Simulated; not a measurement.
LiTaO3: computed property card

LiTaO$_{3}$:
```
LiTaO3
1.0
    2.53675     1.46459     4.55286
   -2.53675     1.46459     4.55286
    0.00000    -2.92919     4.55286
Li Ta O
2 2 6
Direct
  0.71633   0.71633   0.71633
  0.21633   0.21633   0.21633
  0.00061   0.00061   0.00061
  0.50061   0.50061   0.50061
  0.62945   0.88681   0.27570
  0.88681   0.27570   0.62945
  0.27570   0.62945   0.88681
  0.12945   0.77570   0.38681
  0.38681   0.12945   0.77570
  0.77570   0.38681   0.12945
```

Space group R3c (No. 161); conventional cell a = b = 5.074 Å, c = 13.659 Å, α = β = 90.00°, γ = 120.00°.

Method: the unnamed program at the LDA level (PAW). Structure relaxed to zero pressure with the same functional. Other levels are named where they apply.

Cell and energy:

```
Item                                                           Value
-----------------------------------------------------  -------------
Volume per atom                                             10.15 Å³
Density                                                   7.72 g/cm³
Formation energy from the elements (no fitted shifts)  -2.85 eV/atom
```

Electronic structure:

```
Property                                                                                                                              Result
------------------------------------------------  ------------------------------------------------------------------------------------------
Band gap                                                                                                                  3.82 eV (indirect)
Valence-band maximum                              off the standard path, at k = (0.130, 0.177, 0.177) in fractions of the reciprocal vectors
Conduction-band minimum                                                                                                                 at Γ
Smallest direct gap on the standard path                                                                                             3.86 eV
Electron effective mass, band 1 of 2 at the edge                                                              2.5 along x, 0.56 along z (mₑ)
Electron effective mass, band 2 of 2 at the edge                                                              1.1 along x, 0.56 along z (mₑ)
```

Mechanics:

```
Quantity                                                                                                                              Result
-----------------------------------------------------------  -------------------------------------------------------------------------------
Bulk modulus (Birch–Murnaghan fit)                                                                                                   133 GPa
Pressure derivative B′                                                                                                                   4.9
Elastic constants (relaxed ions, GPa)                                   C11 = 248, C12 = 58.0, C13 = 91.6, C14 = -13.1, C33 = 290, C44 = 103
Mechanical stability                                                                                  stable (all eigenvalues of C positive)
Hill bulk and shear moduli                                                                                                  140 and 95.3 GPa
Young's modulus                                                                                                                      233 GPa
Poisson's ratio                                                                                                                         0.22
Debye temperature from the elastic constants                                                                                           535 K
Piezoelectric stress constants (proper, relaxed ions, C/m²)  e15 = e24 = -2.36, e16 = e21 = 1.90, e22 = -1.90, e31 = e32 = 0.39, e33 = -1.04
```

Dielectric response:

```
Property                                                                         Result
--------------------------------------------------------  -----------------------------
Electronic dielectric constant ε∞ (DFPT)                      5.10 (xx = yy), 5.25 (zz)
Static dielectric constant ε0 (ions relaxed, cell fixed)      39.7 (xx = yy), 36.5 (zz)
Born charges (a third of the trace)                       Li +1.11, Ta +7.31, O -2.81 e
Largest static χ(2) component                                                   35 pm/V
```

Phonons:

```
Property                                                            Result
--------------------------------------------------  ----------------------
Highest zone-centre frequency (without LO–TO term)                919 cm⁻¹
Zone-centre stability                               no imaginary mode at Γ
```

Measured values beside these (the calculation is for a static lattice, so differences also hold thermal and zero-point effects unless the basis says static lattice):

| quantity | measured | LDA | basis and source |
|---|---|---|---|
| gap (eV) | 3.93 | 3.82 (no spin–orbit coupling) | experimental column, as cited; temperature not stated; as given in arXiv:1204.4024 |
| ΔH_f (eV/atom) | -2.94 | -2.85 | room temperature; 298 K; as given in Amanda Wang, Ryan Kingsbury, Matthew McDermott et al., Scientific Reports (2021), doi:10.1038/s41598-021-94550-5 |

The LDA relaxation kept the symmetry of its start. No spin polarisation was allowed. Signs of piezoelectric constants follow the polarity of the cell as given. The references are the lowest solids computed at this level, not always the standard phases (solids in place of the gases). Scalar-relativistic: spin–orbit coupling is off unless named, which matters more the heavier the elements.

Potentials: the later of the program's two PAW sets.
